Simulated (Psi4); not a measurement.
**H2S (hydrogen sulfide) at CAM-B3LYP/aug-cc-pVTZ**

Aim: the energy change on altering one bond length of H2S (hydrogen sulfide) at CAM-B3LYP/aug-cc-pVTZ, from 2 runs. 

The calculation is run with Psi4 1.11.

**Measured values to compare with.**

NIST CCCBDB quotes, for the gas: dipole moment 0.97 D.

The runs below are set against these values where they give the same quantity.

### Step 1. The molecule

The species is H2S (3 atoms), meant as a singlet with charge 0. As SMILES, `S`. Geometry: relaxed at PBE0-D4/def2-TZVP.

Bond lengths: S1–H2 1.341 Å, S1–H3 1.341 Å. Angles: H2–S1–H3 92.3°.

### Step 2. The energy at CAM-B3LYP/aug-cc-pVTZ

Input file job.inp:

```
memory 1600 MB

molecule {
  0 1
  S
  H 1 1.341186
  H 1 1.341266 2 92.29514
  symmetry c1
}

set basis aug-cc-pVTZ
set puream true
set e_convergence 1e-09
set d_convergence 1e-08
set scf_type pk
set dft_radial_points 99
set dft_spherical_points 590

E, wfn = energy("cam-b3lyp", return_wfn=True)
```

Command:

```bash
psi4 -i job.inp -o job.out -n 1
```

job.out:

```text
[...]
  Running in c1 symmetry.
[...]
  Nuclear repulsion =   12.899079526701611
[...]
  Multiplicity = 1
[...]
  Nalpha       = 9
  Nbeta        = 9
[...]
    Number of basis functions: 96
[...]
   @RKS iter   1:  -399.37500183659688   -1.94403e-01   3.25667e-03 DIIS/ADIIS
[...]
   @RKS iter   9:  -399.41976780419441   -2.21689e-12   1.26226e-09 DIIS
[...]
    Orbital Energies [Eh]
    ---------------------
    Doubly Occupied:
       1A    -88.970479     2A     -8.024031     3A     -5.989221
       4A     -5.986062     5A     -5.980039     6A     -0.827287
       7A     -0.511508     8A     -0.433784     9A     -0.328860
[...]
  @RKS Final Energy:  -399.41976780419441
   => Energetics <=
    Nuclear Repulsion Energy =             12.8990795267016107
    One-Electron Energy =                -576.6568046009800810
    Two-Electron Energy =                 184.4203686131289714
    DFT Exchange-Correlation Energy =     -20.0824113430448854
    Empirical Dispersion Energy =           0.0000000000000000
    VV10 Nonlocal Energy =                  0.0000000000000000
    Total Energy =                       -399.4197678041944073
[...]
 Multipole Moments:
 ------------------------------------------------------------------------------------
     Multipole            Electronic (a.u.)      Nuclear  (a.u.)        Total (a.u.)
 ------------------------------------------------------------------------------------
 L = 1.  Multiply by 2.5417464519 to convert [e a0] to [Debye]
 Dipole X            :          0.8866711           -1.1808282           -0.2941571
 Dipole Y            :          0.8517760           -1.1343791           -0.2826031
 Dipole Z            :          0.0000000            0.0000000            0.0000000
 Magnitude           :                                                    0.4079129
[...]
```

It took 11 s on 1 thread of Intel Xeon 6975P-C (Granite Rapids), shared host; peak memory 1.1 GiB.

### Step 3. The distorted shape at the same level

Input file input.dat:

```
memory 1.6 GB

molecule mol {
  0 1
  S      0.822132    -0.149665     0.438938
  H      0.424532     1.128635     0.357438
  H     -0.593400    -0.717100    -0.406300
  units angstrom
  symmetry c1
  no_reorient
  no_com
}

set basis aug-cc-pVTZ
set puream true
set e_convergence 1e-09
set d_convergence 1e-08
set scf_type pk
set dft_radial_points 99
set dft_spherical_points 590

E, wfn = energy("cam-b3lyp", return_wfn=True)
oeprop(wfn, "DIPOLE", "LOWDIN_CHARGES", "MAYER_INDICES")
```

Command:

```bash
psi4 -n 1 input.dat output.dat
```

output.dat:

```text
[...]
  Running in c1 symmetry.
[...]
  Nuclear repulsion =   11.404936181767495
[...]
  Multiplicity = 1
[...]
  Nalpha       = 9
  Nbeta        = 9
[...]
    Number of basis functions: 96
[...]
   @RKS iter   1:  -399.31422163892131   -2.88034e-01   3.47735e-03 DIIS/ADIIS
[...]
   @RKS iter  10:  -399.37641780106441   -1.53477e-12   1.47435e-09 DIIS
[...]
    Orbital Energies [Eh]
    ---------------------
    Doubly Occupied:
       1A    -88.990007     2A     -8.037893     3A     -6.003913
       4A     -6.000592     5A     -5.993458     6A     -0.802482
       7A     -0.478558     8A     -0.415974     9A     -0.327459
[...]
  @RKS Final Energy:  -399.37641780106441
   => Energetics <=
    Nuclear Repulsion Energy =             11.4049361817674946
    One-Electron Energy =                -573.6307834626875319
    Two-Electron Energy =                 182.8594974823577104
    DFT Exchange-Correlation Energy =     -20.0100680025021447
    Empirical Dispersion Energy =           0.0000000000000000
    VV10 Nonlocal Energy =                  0.0000000000000000
    Total Energy =                       -399.3764178010644059
[...]
 Multipole Moments:
 ------------------------------------------------------------------------------------
     Multipole            Electronic (a.u.)      Nuclear  (a.u.)        Total (a.u.)
 ------------------------------------------------------------------------------------
 L = 1.  Multiply by 2.5417464519 to convert [e a0] to [Debye]
 Dipole X            :        -24.8536320           24.5385548           -0.3150772
 Dipole Y            :          3.9375522           -3.7475253            0.1900269
 Dipole Z            :        -13.3330585           13.1792259           -0.1538326
 Magnitude           :                                                    0.3988086
[...]
```

Run time: 12 s. Hardware: 1 thread of Intel Xeon 6975P-C (Granite Rapids), shared host; peak memory 1.1 GiB.

### Step 4. Outcome

Level: CAM-B3LYP/aug-cc-pVTZ.

```
                                                         quantity          value
                                        first shape: total energy  -399.41977 Eh
                                       first shape: dipole moment         1.04 D
                                         first shape: HOMO energy       -8.95 eV
                                         first shape: LUMO energy        0.09 eV
                                       first shape: HOMO–LUMO gap        9.04 eV
                                    distorted shape: total energy  -399.37642 Eh
                                   distorted shape: dipole moment         1.01 D
                                     distorted shape: HOMO energy       -8.91 eV
                                     distorted shape: LUMO energy       -0.91 eV
                                   distorted shape: HOMO–LUMO gap        8.01 eV
energy change with the S1–H3 bond stretched from 1.341 to 1.744 Å       1.180 eV
```

With the S1–H3 bond stretched from 1.341 to 1.744 Å the energy rises by 1.18 eV (27 kcal/mol). The first shape isn't relaxed at this level, so the change isn't measured from a minimum. Experiment gives 0.97 D for the dipole moment (NIST CCCBDB), so the computed value is 0.07 D (7 %) too high.
